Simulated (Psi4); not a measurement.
# C4H6 (1-butyne) at CAM-B3LYP/cc-pVDZ

What is the vertical ionisation energy of C4H6 (1-butyne) at CAM-B3LYP/cc-pVDZ? 

Program for the calculation: Psi4 1.11.

**Measured values to compare with.**

From NIST CCCBDB, for the gas: dipole moment 0.78 D.

How close the calculation comes is told below.

**1. The system as given**

C4H6 has 10 atoms, charge 0, and is taken as a singlet. SMILES: `C#CCC`. The coordinates come from a PBE0-D4/def2-TZVP relaxation.

Bond lengths: C1–C2 1.201 Å, C2–C3 1.453 Å, C3–C4 1.526 Å, C1–H5 1.064 Å, C3–H6 1.095 Å, C3–H7 1.095 Å, C4–H8 1.092 Å, C4–H9 1.091 Å, C4–H10 1.091 Å. Some angles: C1–C2–C3 178.8°, C2–C3–C4 112.8°, C2–C1–H5 179.7°, C2–C3–H6 108.8°, C2–C3–H7 108.8°, C4–C3–H6 110.0°, C4–C3–H7 110.0°, C3–C4–H8 110.4°, C3–C4–H9 110.8°, C3–C4–H10 110.8°.

**2. A single-point energy at CAM-B3LYP/cc-pVDZ**

c4h6.json reads:

```json
{
  "schema_name": "qcschema_input",
  "schema_version": 1,
  "molecule": {
    "schema_name": "qcschema_molecule",
    "schema_version": 2,
    "symbols": ["C", "C", "C", "C", "H", "H", "H", "H", "H", "H"],
    "geometry": [-1.34312284, 3.17513673, -2.61033539, -0.11036001, 1.68066572, -1.42952112, 1.33303171, -0.15057338, 0.02195862, -0.33444373, -1.8705643, 1.628377, -2.42595481, 4.50399214, -3.66130657, 2.47196964, -1.28635547, -1.2799304, 2.67428372, 0.86163952, 1.22966369, 0.82359934, -3.21313912, 2.68350558, -1.44242795, -0.76834375, 2.97342737, -1.64657506, -2.9324581, 0.44416123],
    "molecular_charge": 0,
    "molecular_multiplicity": 1,
    "fix_symmetry": "c1"
  },
  "driver": "energy",
  "model": {
    "method": "cam-b3lyp",
    "basis": "cc-pVDZ"
  },
  "keywords": {
    "puream": true,
    "e_convergence": 1e-09,
    "d_convergence": 1e-08,
    "scf_type": "pk",
    "dft_radial_points": 99,
    "dft_spherical_points": 590
  }
}
```

Started as:

```sh
psi4 --qcschema c4h6.json -n 1 --memory 2200MB
```

stdout:

```text
[...]
  Running in c1 symmetry.
[...]
  Nuclear repulsion =  103.209979327237917
[...]
  Multiplicity = 1
[...]
  Nalpha       = 15
  Nbeta        = 15
[...]
    Number of basis functions: 86
[...]
   @RKS iter   1:  -155.65304102545136   -5.74903e-01   7.09664e-03 ADIIS/DIIS
[...]
   @RKS iter  12:  -155.87076229575084   -5.17275e-12   2.88093e-09 DIIS
[...]
    Orbital Energies [Eh]
    ---------------------
    Doubly Occupied:
       1A    -10.282283     2A    -10.257964     3A    -10.255911
       4A    -10.246125     5A     -0.884825     6A     -0.804769
       7A     -0.719181     8A     -0.593786     9A     -0.537151
      10A     -0.529769    11A     -0.467883    12A     -0.436539
      13A     -0.428361    14A     -0.326731    15A     -0.325128
[...]
  @RKS Final Energy:  -155.87076229575084
   => Energetics <=
    Nuclear Repulsion Energy =            103.2099793272379173
    One-Electron Energy =                -412.3072888334553454
    Two-Electron Energy =                 170.3604274476665523
    DFT Exchange-Correlation Energy =     -17.1338802371999748
    Empirical Dispersion Energy =           0.0000000000000000
    VV10 Nonlocal Energy =                  0.0000000000000000
    Total Energy =                       -155.8707622957508363
[...]
 Multipole Moments:
 ------------------------------------------------------------------------------------
     Multipole            Electronic (a.u.)      Nuclear  (a.u.)        Total (a.u.)
 ------------------------------------------------------------------------------------
 L = 1.  Multiply by 2.5417464519 to convert [e a0] to [Debye]
 Dipole X            :         -0.3733543            0.5010480            0.1276938
 Dipole Y            :          2.9168936           -3.1222669           -0.2053733
 Dipole Z            :         -2.4665502            2.6319592            0.1654090
 Magnitude           :                                                    0.2929915
[...]
```

The result, in JSON:

```text
{
 "driver": "energy",
 "model": {
  "method": "cam-b3lyp",
  "basis": "cc-pVDZ"
 },
 "success": true,
 "return_result": -155.87076229575084,
 "properties": {
  "calcinfo_nbasis": 86,
  "calcinfo_nmo": 86,
  "calcinfo_nalpha": 15,
  "calcinfo_nbeta": 15,
  "calcinfo_natom": 10,
  "nuclear_repulsion_energy": 103.20997932723792,
  "return_energy": -155.87076229575084,
  "scf_one_electron_energy": -412.30728883345535,
  "scf_two_electron_energy": 170.36042744766655,
  "scf_xc_energy": -17.133880237199975,
  "scf_dipole_moment": [0.12769375880577294, -0.2053733332590979, 0.16540901512000739],
  "scf_total_energy": -155.87076229575084,
  "scf_iterations": 12
 }
}
```

It took 20 s on 1 thread of Intel Xeon 6975P-C (Granite Rapids), shared host; peak memory 1 GiB.

**3. The doublet cation: energy and gradient at UCAM-B3LYP/cc-pVDZ**

job.dat reads:

```
memory 2200 mb

molecule {
  1 2
  C     -0.710750     1.680210    -1.381330
  C     -0.058400     0.889370    -0.756470
  C      0.705410    -0.079680     0.011620
  C     -0.176980    -0.989860     0.861700
  H     -1.283760     2.383410    -1.937480
  H      1.308110    -0.680710    -0.677310
  H      1.415170     0.455960     0.650710
  H      0.435830    -1.700320     1.420050
  H     -0.763300    -0.406590     1.573470
  H     -0.871330    -1.551790     0.235040
  symmetry c1
}

set basis cc-pVDZ
set reference uks
set puream true
set e_convergence 1e-09
set d_convergence 1e-08
set scf_type pk
set dft_radial_points 99
set dft_spherical_points 590
set maxiter 100

gradient("cam-b3lyp")
print_variables()
```

Started as:

```sh
psi4 -n 1 job.dat job.out
```

job.out (excerpt; [...] marks lines left out):

```text
[...]
  Running in c1 symmetry.
[...]
  Nuclear repulsion =  103.209979251937085
[...]
  Multiplicity = 2
[...]
  Nalpha       = 15
  Nbeta        = 14
[...]
    Number of basis functions: 86
[...]
   @UKS iter   1:  -155.37874145988602   -3.00604e-01   5.35162e-03 ADIIS/DIIS
[...]
   @UKS iter  23:  -155.50044387377548   -7.10628e-10   4.95181e-09 DIIS
[...]
   @S^2 Observed:                7.528595112E-01
[...]
  @UKS Final Energy:  -155.50044387377548
   => Energetics <=
    Nuclear Repulsion Energy =            103.2099792519370851
    One-Electron Energy =                -404.6296607561473024
    Two-Electron Energy =                 162.8574418878766892
    DFT Exchange-Correlation Energy =     -16.9382042574419884
    Empirical Dispersion Energy =           0.0000000000000000
    VV10 Nonlocal Energy =                  0.0000000000000000
    Total Energy =                       -155.5004438737754811
[...]
 Multipole Moments:
 ------------------------------------------------------------------------------------
     Multipole            Electronic (a.u.)      Nuclear  (a.u.)        Total (a.u.)
 ------------------------------------------------------------------------------------
 L = 1.  Multiply by 2.5417464519 to convert [e a0] to [Debye]
 Dipole X            :         -0.5898978            0.5010480           -0.0888498
 Dipole Y            :          3.9353249           -3.1222669            0.8130580
 Dipole Z            :         -3.3212579            2.6319592           -0.6892987
 Magnitude           :                                                    1.0696215
[...]
  -Total Gradient:
     Atom            X                  Y                   Z
    ------   -----------------  -----------------  -----------------
       1        0.046279223473    -0.056985185210     0.045075976877
       2       -0.072462206548     0.079852993491    -0.062527089158
       3        0.035756725595    -0.005239547702     0.001488827965
       4        0.002023331354    -0.000252633952     0.000103590799
       5        0.008555661177    -0.010420789991     0.008236373253
       6       -0.010725068957    -0.000391650333     0.010316098946
       7       -0.011565530102    -0.009345992643    -0.000128670703
       8       -0.003677809701     0.001500461463    -0.000992757205
       9        0.002610322986    -0.002454509896    -0.004395110265
      10        0.003205591404     0.003737314296     0.002822345255
[...]
```

It took 57 s on 1 thread of Intel Xeon 6975P-C (Granite Rapids), shared host; peak memory 1 GiB.

**4. Summary of results**

At CAM-B3LYP/cc-pVDZ:

| quantity | value |
| --- | --- |
| singlet C4H6: total energy | -155.87076 Eh |
| singlet C4H6: dipole moment | 0.74 D |
| singlet C4H6: HOMO energy | -8.85 eV |
| singlet C4H6: LUMO energy | 2.51 eV |
| singlet C4H6: HOMO–LUMO gap | 11.36 eV |
| doublet cation: total energy | -155.50044 Eh |
| doublet cation: HOMO energy (highest over α and β) | -16.58 eV |
| doublet cation: LUMO energy (lowest over α and β) | -11.30 eV |
| doublet cation: ⟨S²⟩ | 0.753 |
| doublet cation: largest force on an atom | 6.410 eV/Å |
| vertical ionisation energy (to the doublet cation) | 10.077 eV |

What this shows: Removing an electron at fixed nuclei costs 10.08 eV (232 kcal/mol). The negative HOMO energy of the first species, 8.85 eV, lies 1.23 eV below that difference. At CAM-B3LYP/cc-pVDZ: The measured dipole moment is 0.78 D (NIST CCCBDB); the computed value is 0.04 D (5 %) too low.
